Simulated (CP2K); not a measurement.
**C4H5N (pyrrole): GFN1-xTB**

Aim: the energy change on altering one bond length of C4H5N (pyrrole) at GFN1-xTB, from 2 runs. 

Program for the calculation: CP2K 2026.2.

**What was measured.**

NIST CCCBDB quotes, for the gas: dipole moment 1.84 D.

The session ends by setting its results against them.

### 1 The molecule

The species is C4H5N (10 atoms), typed as a singlet with charge 0. SMILES: `c1cc[nH]c1`. The shape is that of a PBE0-D4/def2-TZVP optimisation.

Bond lengths: C1–C2 1.417 Å, C2–C3 1.371 Å, C3–N4 1.363 Å, C1–C5 1.371 Å, N4–C5 1.363 Å, C1–H6 1.079 Å, C2–H7 1.079 Å, C3–H8 1.078 Å, N4–H9 1.003 Å, C5–H10 1.078 Å. Some angles: C1–C2–C3 107.3°, C2–C1–C5 107.3°, C2–C3–N4 107.7°, C3–N4–C5 110.0°, C1–C5–N4 107.7°, C1–C2–H7 126.9°, C3–C2–H7 125.7°, C2–C1–H6 126.9°, C5–C1–H6 125.7°, C2–C3–H8 131.0°.

### 2 Energy and gradient at GFN1-xTB

Contents of molecule.inp:

```
&GLOBAL
    PROJECT_NAME molecule
    RUN_TYPE ENERGY_FORCE
    PRINT_LEVEL MEDIUM
&END GLOBAL

&FORCE_EVAL
    METHOD QS
    &DFT
        CHARGE 0
        MULTIPLICITY 1
        &QS
            METHOD XTB
            EPS_DEFAULT 1.0E-10
            &XTB
                GFN_TYPE TBLITE
                &TBLITE
                    METHOD GFN1
                &END TBLITE
                CHECK_ATOMIC_CHARGES F
            &END XTB
        &END QS
        &POISSON
            PERIODIC NONE
            POISSON_SOLVER ANALYTIC
        &END POISSON
        &SCF
            SCF_GUESS ATOMIC
            EPS_SCF 1.0E-07
            MAX_SCF 150
            ADDED_MOS 4
            &DIAGONALIZATION
                ALGORITHM STANDARD
            &END DIAGONALIZATION
            &MIXING
                METHOD DIRECT_P_MIXING
                ALPHA 0.4
            &END MIXING
        &END SCF
        &PRINT
            &MOMENTS
                PERIODIC F
                REFERENCE COM
                MAX_MOMENT 1
            &END MOMENTS
            &MO ON
                ENERGIES T
                OCCUPATION_NUMBERS T
                NDIGITS 6
                &EACH
                    QS_SCF 0
                &END EACH
                ADD_LAST NUMERIC
            &END MO
            &HIRSHFELD OFF
            &END HIRSHFELD
        &END PRINT
    &END DFT
    &SUBSYS
        &CELL
            ABC [angstrom] 14.7 15.9 15.6
            PERIODIC NONE
        &END CELL
        &COORD
            UNIT bohr
            C      0.7267887     1.1226863    -1.8073341
            C      1.4176725    -1.3689176    -1.1145605
            C      0.1706423    -1.9318670     1.0858366
            N     -1.2385265     0.1249109     1.7355245
            C     -0.9185959     1.9961177    -0.0064251
            H      1.3630595     2.1607129    -3.4419472
            H      2.6862457    -2.6112236    -2.1153594
            H      0.1746107    -3.6175027     2.2293099
            H     -2.3468509     0.2437747     3.2686593
            H     -1.8780098     3.7843655     0.1713982
        &END COORD
        &TOPOLOGY
            &CENTER_COORDINATES
            &END CENTER_COORDINATES
        &END TOPOLOGY
    &END SUBSYS
    &PRINT
        &FORCES ON
        &END FORCES
    &END PRINT
&END FORCE_EVAL
```

Run with:

```
$ OMP_NUM_THREADS=1 cp2k.psmp -i molecule.inp -o molecule.out
```

Output (excerpt; [...] marks lines left out):

```text
CP2K| version string:                                       CP2K version 2026.2
[...]
 GLOBAL| Method name                                                        CP2K
[...]
 GLOBAL| Run type                                                   ENERGY_FORCE
[...]
                             - Atoms:                                         10
[...]
                             - Spherical basis functions:                     30
[...]
 Number of electrons:                                                         26
[...]
  *** SCF run converged in    10 steps ***
[...]
  Fermi energy:                                                -0.24993891237562
[...]
 TB_DIPOLE| Moment [Debye]         -0.96167094       0.10313050       1.33030447
 TB_DIPOLE| Derivative [a.u.]       0.00000000       0.00000000       0.00000000
[...]
 ENERGY| Total FORCE_EVAL ( QS ) energy [hartree]            -14.326690828714867
 FORCES| Atomic forces [hartree/bohr]
 FORCES|   Atom     x               y               z               |f|
 FORCES|      1 -2.61807521E-04 -1.67659193E-04  4.92810118E-04   5.82678810E-04
 FORCES|      2 -3.81595229E-04  2.49278806E-04  3.89847322E-04   5.99779773E-04
 FORCES|      3  5.31520578E-04  6.31379480E-04 -1.22617601E-03   1.47806014E-03
 FORCES|      4  7.16929567E-04 -8.38135216E-05 -9.75770405E-04   1.21373003E-03
 FORCES|      5  8.66866753E-04 -7.11777064E-04 -7.82521768E-04   1.36763477E-03
 FORCES|      6  4.48875630E-04 -9.23995829E-04 -2.39190271E-05   1.02753576E-03
 FORCES|      7 -4.59653839E-05  8.67257637E-04 -5.17754855E-04   1.01109778E-03
 FORCES|      8 -6.82008728E-05 -1.63027744E-04  2.14157131E-04   2.77655688E-04
 FORCES|      9 -1.68400912E-03  1.85984755E-04  2.32827913E-03   2.87947230E-03
 FORCES|     10 -1.22614397E-04  1.16372673E-04  1.01048365E-04   1.96945834E-04
 FORCES| Sum     2.62376926E-17  1.24710355E-16  2.41207878E-16
 FORCES| Total atomic force                                       2.72804563E-16
[...]
```

It took 1.1 s on 1 thread of AMD EPYC 7R43 (Zen 3), shared host; peak memory 0.19 GiB.

### 3 The distorted shape

Contents of calc.inp:

```
&FORCE_EVAL
  METHOD QS
  &DFT
    &QS
      METHOD XTB
      EPS_DEFAULT 1.0E-10
      &XTB
        GFN_TYPE TBLITE
        &TBLITE
          METHOD GFN1
        &END TBLITE
        CHECK_ATOMIC_CHARGES F
      &END XTB
    &END QS
    &POISSON
      PERIODIC NONE
      POISSON_SOLVER ANALYTIC
    &END POISSON
    &SCF
      SCF_GUESS ATOMIC
      EPS_SCF 1.0E-07
      MAX_SCF 150
      ADDED_MOS 4
      &DIAGONALIZATION
        ALGORITHM STANDARD
      &END DIAGONALIZATION
      &MIXING
        METHOD DIRECT_P_MIXING
        ALPHA 0.4
      &END MIXING
    &END SCF
    &PRINT
      &MOMENTS
        PERIODIC F
        REFERENCE COM
        MAX_MOMENT 1
      &END MOMENTS
      &MO ON
        ENERGIES T
        OCCUPATION_NUMBERS T
        NDIGITS 6
        &EACH
          QS_SCF 0
        &END EACH
        ADD_LAST NUMERIC
      &END MO
      &HIRSHFELD OFF
      &END HIRSHFELD
    &END PRINT
  &END DFT
  &SUBSYS
    &CELL
      ABC 14.7 16 15.6
      PERIODIC NONE
    &END CELL
    &COORD
      UNIT bohr
      C      0.8227244     0.9438728    -1.8251145
      C      1.5136083    -1.5477310    -1.1323409
      C      0.2665780    -2.1106805     1.0680562
      N     -1.1425908    -0.0539025     1.7177440
      C     -0.8226601     1.8173043    -0.0242055
      H      1.4589952     1.9818994    -3.4597276
      H      2.7821814    -2.7900370    -2.1331399
      H      0.2705464    -3.7963162     2.2115295
      H     -2.2509151     0.0649612     3.2508788
      H     -1.8780098     3.7843655     0.1713982
    &END COORD
    &TOPOLOGY
      &CENTER_COORDINATES
      &END CENTER_COORDINATES
    &END TOPOLOGY
  &END SUBSYS
  &PRINT
    &FORCES ON
    &END FORCES
  &END PRINT
&END FORCE_EVAL

&GLOBAL
  PROJECT calc
  RUN_TYPE ENERGY_FORCE
  PRINT_LEVEL MEDIUM
&END GLOBAL
```

Run with:

```
$ OMP_NUM_THREADS=1 cp2k.psmp -i calc.inp -o calc.out
```

Output (excerpt; [...] marks lines left out):

```text
CP2K| version string:                                       CP2K version 2026.2
[...]
 GLOBAL| Method name                                                        CP2K
[...]
 GLOBAL| Run type                                                   ENERGY_FORCE
[...]
                             - Atoms:                                         10
[...]
                             - Spherical basis functions:                     30
[...]
 Number of electrons:                                                         26
[...]
  *** SCF run converged in    11 steps ***
[...]
  Fermi energy:                                                -0.25035874361323
[...]
 TB_DIPOLE| Moment [Debye]         -0.92904117       0.04207015       1.32441927
 TB_DIPOLE| Derivative [a.u.]       0.00000000       0.00000000       0.00000000
[...]
 ENERGY| Total FORCE_EVAL ( QS ) energy [hartree]            -14.320744720323818
 FORCES| Atomic forces [hartree/bohr]
 FORCES|   Atom     x               y               z               |f|
 FORCES|      1 -1.15839837E-03  2.15807795E-03  2.12619558E-04   2.45853499E-03
 FORCES|      2 -7.75085395E-04  5.80600563E-04  7.37036844E-04   1.21699535E-03
 FORCES|      3  5.38287481E-04  9.37751231E-04 -1.44484784E-03   1.80463737E-03
 FORCES|      4 -6.01955442E-04  2.61616390E-03 -8.96140708E-04   2.83014701E-03
 FORCES|      5 -2.12679418E-02  4.01176170E-02  3.61166447E-03   4.55498920E-02
 FORCES|      6  4.70474081E-04 -9.80216587E-04 -1.70377712E-05   1.08741009E-03
 FORCES|      7 -7.75646726E-05  1.00101850E-03 -5.62931168E-04   1.15106291E-03
 FORCES|      8 -1.16921088E-04 -8.81886636E-05  2.34067538E-04   2.76107576E-04
 FORCES|      9 -1.68858006E-03  1.35718116E-04  2.36920649E-03   2.91253522E-03
 FORCES|     10  2.46776853E-02 -4.64785420E-02 -4.24363742E-03   5.27944265E-02
 FORCES| Sum     5.55111512E-17  0.00000000E+00  2.64545330E-16
 FORCES| Total atomic force                                       2.70306714E-16
[...]
```

It took 1.1 s on 1 thread of AMD EPYC 7R43 (Zen 3), shared host; peak memory 0.18 GiB.

### 4 Results

Level: GFN1-xTB.

| quantity | value |
| --- | --- |
| first shape: total energy | -14.32669 Eh |
| first shape: dipole moment (from atomic charges alone) | 1.64 D |
| first shape: HOMO energy | -10.76 eV |
| first shape: LUMO energy | -5.91 eV |
| first shape: HOMO–LUMO gap | 4.86 eV |
| first shape: largest force on an atom | 0.148 eV/Å |
| distorted shape: total energy | -14.32074 Eh |
| distorted shape: dipole moment (from atomic charges alone) | 1.62 D |
| distorted shape: HOMO energy | -10.77 eV |
| distorted shape: LUMO energy | -5.92 eV |
| distorted shape: HOMO–LUMO gap | 4.86 eV |
| distorted shape: largest force on an atom | 2.715 eV/Å |
| energy change with the C5–H10 bond stretched from 1.078 to 1.186 Å | 0.162 eV |

In words: With the C5–H10 bond stretched from 1.078 to 1.186 Å the energy rises by 0.16 eV (3.7 kcal/mol). The first shape isn't relaxed at this level, so the change isn't measured from a minimum. Experiment gives 1.84 D for the dipole moment (NIST CCCBDB), so the computed value is 0.20 D (11 %) too low. Mulliken charges (distorted shape) run from -0.24 on N4 to +0.22 on H9.
